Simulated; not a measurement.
Chalcopyrite CdSnP2, treated with BLYP (plane waves, PAW).

Run with plane-wave cutoff 520 eV, 8×8×8 k mesh, Fermi–Dirac smearing 0.01 eV, scalar-relativistic PAW data made under PBE.

The cell is scaled about its equilibrium volume (c/a stays at 1.962):

Shape and atoms are relaxed at each volume.

```json
[
 {"V (Å³/atom)": "26.734", "P (GPa)": "2.10", "direct gap at Γ (eV)": "0.037"},
 {"V (Å³/atom)": "27.291", "P (GPa)": "0.99", "direct gap at Γ (eV)": "0.055"},
 {"V (Å³/atom)": "27.848", "P (GPa)": "-0.01", "direct gap at Γ (eV)": "0.098"},
 {"V (Å³/atom)": "28.405", "P (GPa)": "-0.90", "direct gap at Γ (eV)": "0.096"},
 {"V (Å³/atom)": "28.962", "P (GPa)": "-1.69", "direct gap at Γ (eV)": "0.094"}
]
```

Measured, for comparison: band gap 1.17 eV (temperature not stated, no zero-point or thermal correction, direct or pseudo-direct at Γ; as tabulated in Ghosh et al. (2024), arXiv:2401.16805).

Note: the relaxation could not lower the start's symmetry, so the cell can be a saddle point above a distorted one; the bulk modulus comes from volumes at which shape and atoms were relaxed.

Spin–orbit coupling is not included; it can close the smallest gap of 0.06 eV.
